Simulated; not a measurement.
# Al₂H (doublet): from Hartree-Fock to the top rungs at distance Al1–Al2 = 2.934 Å, cc-pVDZ, part 2 of 2

Gaussian basis; cc-pVDZ, core rule «outside noble gas», up to 10 orbitals frozen.

## 11. CASSCF and MRCISD+Q, 3 electrons in 3 orbitals

Contents of in.yaml:

```yaml
crystal:
  periodic: [false, false, false]
  atoms:
    - {symbol: Al, position_ang: [0.000000, 0.000000, 0.438257]}
    - {symbol: Al, position_ang: [0.000000, 0.000000, -2.495743]}
    - {symbol: H, position_ang: [0.000000, 0.000000, 2.057487]}
basis:
  gaussian: {orbitals: cc-pVDZ}
magnetization: {spin_polarized: false, initial_magnetization: 1}
correlation: {method: fic_mrcisd_q, electrons: outside_noble_gas, active_space: {window: {electrons: 3, orbitals: 3}}}
```

Launch:

```console
> dft run in.yaml --threads 1 --pin off --events-out ev --progress --plain --max-ram 2816MiB --backend cpu
```

The program printed, cut to the lines that bear on the results:

```text
Functional definition: HF
  name "HF"
  cite "Fock, Z. Phys. 61, 126 (1930) doi:10.1007/BF01340294"
  parent pbe
[...]
406 factors; integrals over basis functions are off by at most 1.0e-3 eV
[...]
mean field -13179.53459100 eV, -484.3389628099 hartree, gradient 1.1e-6 eV, S^2 0.750000; 4 other end points of the search recorded, 0 dependent functions left out
reference -13179.53459100 eV, -484.3389628099 hartree; 14, 13 occupied and 27, 28 virtual orbitals, 406 factors
state -13179.95486433 eV, -484.3544075697 hartree
contracted CI cycle   1: correlation 0.00000000 eV, 0.0000000000 hartree, residual 1.00e1 eV
contracted CI cycle   2: correlation -2.79740630 eV, -0.1028027855 hartree, residual 1.89e0 eV
contracted CI cycle   3: correlation -2.93707950 eV, -0.1079356808 hartree, residual 6.80e-1 eV
contracted CI cycle   4: correlation -2.95482363 eV, -0.1085877656 hartree, residual 2.64e-1 eV
[...]
contracted CI cycle   7: correlation -3.03079438 eV, -0.1113796391 hartree, residual 1.99e-2 eV
contracted CI cycle   8: correlation -3.03080855 eV, -0.1113801597 hartree, residual 8.77e-3 eV
contracted CI cycle   9: correlation -3.03081130 eV, -0.1113802608 hartree, residual 3.68e-3 eV
contracted CI cycle  10: correlation -3.03081178 eV, -0.1113802786 hartree, residual 1.55e-3 eV
contracted CI cycle  11: correlation -3.03081186 eV, -0.1113802814 hartree, residual 5.68e-4 eV
state -13179.87126425 eV, -484.3513353235 hartree; corrected -13183.28464949 eV, -484.4767749176 hartree
state -13179.87126425 eV, -484.3513353235 hartree; corrected -13183.28464949 eV, -484.4767749176 hartree
the orbitals are reached from a further start. From the first start the search ends at -13179.95484344 eV, -484.3544068021 hartree
WARN: the results are in doubt because another end's mean lies 0.084 eV lower, and its corrected mean 0.014 eV higher
Total energy: -13183.28464949 eV, -484.4767749176 hartree
In doubt: another end's mean lies 0.084 eV lower, and its corrected mean 0.014 eV higher
```

It took 1.9 s on 1 thread of AMD EPYC 7R13, shared host.

From the report: 2 determinants; active occupations 1.94, 1.00, 0.06. The program marks this result as in doubt; its last lines say why.

## 12. CASSCF and NEVPT2, 3 electrons in 3 orbitals

in.yaml, as its differences from that of step 11:

```diff
@@ -9,2 +9,2 @@
 magnetization: {spin_polarized: false, initial_magnetization: 1}
-correlation: {method: fic_mrcisd_q, electrons: outside_noble_gas, active_space: {window: {electrons: 3, orbitals: 3}}}
+correlation: {method: sc_nevpt2, electrons: outside_noble_gas, active_space: {window: {electrons: 3, orbitals: 3}}}
```

Same command.

The program printed, cut to the lines that bear on the results:

```text
Functional definition: HF
  name "HF"
  cite "Fock, Z. Phys. 61, 126 (1930) doi:10.1007/BF01340294"
  parent pbe
[...]
406 factors; integrals over basis functions are off by at most 1.0e-3 eV
[...]
mean field -13179.53459100 eV, -484.3389628099 hartree, gradient 1.1e-6 eV, S^2 0.750000; 4 other end points of the search recorded, 0 dependent functions left out
reference -13179.53459100 eV, -484.3389628099 hartree; 14, 13 occupied and 27, 28 virtual orbitals, 406 factors
state -13179.95486433 eV, -484.3544075697 hartree
state -13179.95486433 eV, -484.3544075697 hartree; corrected -13182.19834446 eV, -484.4368539440 hartree
state -13179.87126425 eV, -484.3513353235 hartree
state -13179.87126425 eV, -484.3513353235 hartree; corrected -13182.14839929 eV, -484.4350184927 hartree
state -13179.95486433 eV, -484.3544075697 hartree; corrected -13182.19834446 eV, -484.4368539440 hartree
Total energy: -13182.19834446 eV, -484.4368539440 hartree
```

It took 1.7 s on 1 thread of AMD EPYC 7R13, shared host.

From the report: 2 determinants; active occupations 1.93, 1.00, 0.07.

## 13. CASSCF and MRCISD+Q, 7 electrons in 9 orbitals

in.yaml, as its differences from that of step 12:

```diff
@@ -9,2 +9,2 @@
 magnetization: {spin_polarized: false, initial_magnetization: 1}
-correlation: {method: sc_nevpt2, electrons: outside_noble_gas, active_space: {window: {electrons: 3, orbitals: 3}}}
+correlation: {method: fic_mrcisd_q, electrons: outside_noble_gas, active_space: {window: {electrons: 7, orbitals: 9}, shells: [{species: Al, l: s, shell: 3}, {species: Al, l: p, shell: 3}, {species: H, l: s, shell: 1}]}}
```

Launched as before.

The program printed, cut to the lines that bear on the results:

```text
Functional definition: HF
  name "HF"
  cite "Fock, Z. Phys. 61, 126 (1930) doi:10.1007/BF01340294"
  parent pbe
[...]
743 factors; integrals over basis functions are off by at most 2.0e-7 eV
[...]
mean field -13179.53460599 eV, -484.3389633606 hartree, gradient 1.0e-6 eV, S^2 0.750000; 4 other end points of the search recorded, 0 dependent functions left out
reference -13179.53460599 eV, -484.3389633606 hartree; 14, 13 occupied and 27, 28 virtual orbitals, 743 factors
state -13181.43845610 eV, -484.4089285619 hartree
contracted CI cycle   1: correlation 0.00000000 eV, 0.0000000000 hartree, residual 7.91e0 eV
contracted CI cycle   2: correlation -1.65132856 eV, -0.0606852052 hartree, residual 1.87e0 eV
contracted CI cycle   3: correlation -1.74258828 eV, -0.0640389382 hartree, residual 4.46e-1 eV
contracted CI cycle   4: correlation -1.74736995 eV, -0.0642146611 hartree, residual 1.19e-1 eV
contracted CI cycle   5: correlation -1.74769763 eV, -0.0642267032 hartree, residual 3.27e-2 eV
contracted CI cycle   6: correlation -1.74772173 eV, -0.0642275890 hartree, residual 9.38e-3 eV
contracted CI cycle   7: correlation -1.74772361 eV, -0.0642276581 hartree, residual 2.48e-3 eV
contracted CI cycle   8: correlation -1.74772376 eV, -0.0642276635 hartree, residual 7.10e-4 eV
state -13181.43845610 eV, -484.4089285619 hartree; corrected -13183.29297584 eV, -484.4770809052 hartree
Total energy: -13183.29297584 eV, -484.4770809052 hartree
Checks for a lower state left out: starts, orbital_swaps
```

Run time: 4.3 s. Hardware: 1 thread of AMD EPYC 7R13, shared host; peak memory 0.39 GiB.

From the report: 2,652 determinants; active occupations 1.97, 1.94, 1.87, 0.98, 0.06, 0.06, 0.05, 0.04, 0.02.

## 14. CASSCF and NEVPT2, 7 electrons in 9 orbitals

Contents of in.yaml:

```yaml
crystal:
  periodic: [false, false, false]
  atoms:
    - {symbol: Al, position_ang: [0.000000, 0.000000, 0.438257]}
    - {symbol: Al, position_ang: [0.000000, 0.000000, -2.495743]}
    - {symbol: H, position_ang: [0.000000, 0.000000, 2.057487]}
basis:
  gaussian: {orbitals: cc-pVDZ}
magnetization: {spin_polarized: false, initial_magnetization: 1}
correlation: {method: sc_nevpt2, electrons: outside_noble_gas, active_space: {window: {electrons: 7, orbitals: 9}, shells: [{species: Al, l: s, shell: 3}, {species: Al, l: p, shell: 3}, {species: H, l: s, shell: 1}]}}
```

The command is unchanged.

The program printed:

```text
Functional definition: HF
  name "HF"
  cite "Fock, Z. Phys. 61, 126 (1930) doi:10.1007/BF01340294"
  parent pbe
  exchange = exact_x
  correlation = 0
743 factors; integrals over basis functions are off by at most 2.0e-7 eV
mean field evaluation 1: about -13178.9568 eV, gradient 7.2e0 eV
mean field evaluation 2: about -13178.9578 eV, gradient 7.2e0 eV
mean field evaluation 4: about -13179.5238 eV, gradient 8.5e-1 eV
mean field evaluation 8: about -13179.5346 eV, gradient 8.7e-3 eV
mean field evaluation 16: about -13179.5346 eV, gradient 1.8e-4 eV
mean field -13179.53460599 eV, -484.3389633606 hartree, gradient 1.0e-6 eV, S^2 0.750000; 4 other end points of the search recorded, 0 dependent functions left out
reference -13179.53460599 eV, -484.3389633606 hartree; 14, 13 occupied and 27, 28 virtual orbitals, 743 factors
state -13181.43845610 eV, -484.4089285619 hartree
state -13181.43845610 eV, -484.4089285619 hartree; corrected -13182.72641719 eV, -484.4562602587 hartree
Total energy: -13182.72641719 eV, -484.4562602587 hartree
Checks for a lower state left out: starts, orbital_swaps
```

Run time: 3 s. Hardware: 1 thread of AMD EPYC 7R13, shared host.

From the report: 2,652 determinants; active occupations 1.97, 1.94, 1.87, 0.98, 0.06, 0.06, 0.05, 0.04, 0.02.

## 15. Full CI

Contents of in.yaml:

```yaml
crystal:
  periodic: [false, false, false]
  atoms:
    - {symbol: Al, position_ang: [0.000000, 0.000000, 0.438257]}
    - {symbol: Al, position_ang: [0.000000, 0.000000, -2.495743]}
    - {symbol: H, position_ang: [0.000000, 0.000000, 2.057487]}
basis:
  gaussian: {orbitals: cc-pVDZ}
magnetization: {spin_polarized: false, initial_magnetization: 1}
correlation: {method: fci, electrons: outside_noble_gas}
```

Launch:

```console
> dft run in.yaml --threads 2 --pin off --events-out ev --progress --plain --max-ram 16896MiB --backend cuda --devices 0, --max-vram 18GiB
```

The program printed, cut to the lines that bear on the results:

```text
Functional definition: HF
  name "HF"
  cite "Fock, Z. Phys. 61, 126 (1930) doi:10.1007/BF01340294"
  parent pbe
[...]
743 factors; integrals over basis functions are off by at most 2.0e-7 eV
[...]
mean field -13179.53460599 eV, -484.3389633606 hartree, gradient 1.0e-6 eV, S^2 0.750000; 4 other end points of the search recorded, 0 dependent functions left out
[...]
10 core orbitals not correlated: weight in the atoms' cores, before any rotation towards them, 1.000 or more for the frozen orbitals, at most 0.000 for the correlated occupied ones
reference -13179.53460599 eV, -484.3389633606 hartree; 4, 3 occupied and 27, 28 virtual orbitals, 743 factors
state -13183.29161860 eV, -484.4770310277 hartree
Total energy: -13183.29161860 eV, -484.4770310277 hartree
```

It took 13 s on 1 × H100 (card shared with other runs) with 2 threads of AMD EPYC 7R13, shared host; peak host memory 0.85 GiB.

From the report: 35,359,296 determinants, symmetry B1.

## 16. Natural occupations

Natural occupations of the FCI state about the gap (report; correlated orbitals 1 to 10): 1.948, 1.906, 1.843, 0.958, 0.076, 0.063, 0.057, 0.038, 0.023, 0.013. The count of effectively unpaired electrons, Σ n²(2 − n)², is 1.18; a single determinant of this spin has 1.

## 17. The ladder

The yardstick is full CI for this spin, exact in this basis with these frozen cores. Rows without a time come out of other runs: HF, MP2 and CCSD of CCSD(T), CCSDT of CCSDT(Q), CASSCF and MRCISD of the multireference runs.

Differences are taken before rounding.

```csv
method,energy from the lowest RHF (meV),from FCI (meV),time
RHF,0.0,+3757.0,
UHF,-62.2,+3694.8,0.85 s
RMP2,-2654.0,+1103.0,
UMP2,-2639.6,+1117.4,
CISD,-3315.9,+441.2,0.76 s
RCCSD,-3562.1,+194.9,
UCCSD,-3563.7,+193.3,
RCCSD(T),-3699.0,+58.0,2.4 s
UCCSD(T),-3698.6,+58.4,3.9 s
BCCD(T),-3699.1,+57.9,2 s
RCCSDT,-3746.5,+10.5,
UCCSDT,-3746.6,+10.4,
RCCSDT(Q),-3754.7,+2.3,6 s
UCCSDT(Q),-3754.9,+2.1,9.5 s
RCCSDTQ,-3756.6,+0.4,10 s (GPU)
UCCSDTQ,-3756.6,+0.4,13 s (GPU)
CASSCF pair,-420.3,+3336.8,
NEVPT2 pair,-2663.8,+1093.3,1.7 s
CASSCF valence,-1903.9,+1853.2,
NEVPT2 valence,-3191.8,+565.2,3 s
MRCISD valence,-3651.6,+105.4,
MRCISD+Q valence,-3758.4,-1.4,4.3 s
FCI,-3757.0,0,13 s (GPU)
```

Some runs used a GPU and others CPU threads alone; cost is compared among the CPU runs only.

Among the levels timed on like hardware, those that no quicker one beats, quickest first: CISD (0.76 s, +441.2 meV); BCCD(T) (2 s, +57.9 meV); MRCISD+Q valence (4.3 s, -1.4 meV).

Not comparable, so not listed: CASSCF and MRCISD+Q, 3 electrons in 3 orbitals (they don't share determinant, frozen orbitals or solution with the rows shown, or repeat one).

## 18. What came out

The summary covers parts 1 to 2.

| quantity | value |
| --- | --- |
| FCI below the RHF energy | -3.7570 eV |
| RMP2 from FCI | +1103.0 meV |
| UMP2 from FCI | +1117.4 meV |
| RCCSD from FCI | +194.9 meV |
| RCCSD(T) from FCI | +58.0 meV |
| UCCSD(T) from FCI | +58.4 meV |
| RCCSDT(Q) from FCI | +2.3 meV |
| UCCSDT(Q) from FCI | +2.1 meV |
| NEVPT2 pair from FCI | +1093.3 meV |
| NEVPT2 valence from FCI | +565.2 meV |
| MRCISD+Q valence from FCI | -1.4 meV |
| levels within 1 kcal/mol (43 meV) | RCCSDT, UCCSDT, RCCSDT(Q), UCCSDT(Q), RCCSDTQ, UCCSDTQ, MRCISD+Q valence |
| T1 diagnostic | 0.022 |
| effectively unpaired electrons | 1.18 |

RCCSD(T) lands +58.0 meV from the yardstick (1.5 % of the correlation energy). One determinant dominates. Of the multireference levels listed MRCISD+Q valence comes nearest in total energy (-1.4 meV), which doesn't show that its space is the better one. These misses are within one basis, not against nature; the frozen cores of restricted and unrestricted runs differ, which can shift their rows.

MRCISD+Q valence reaches 1.4 meV from the reference in 4.3 s; the quickest level in the cost chart, CISD, takes 0.76 s and misses by 441.2 meV.
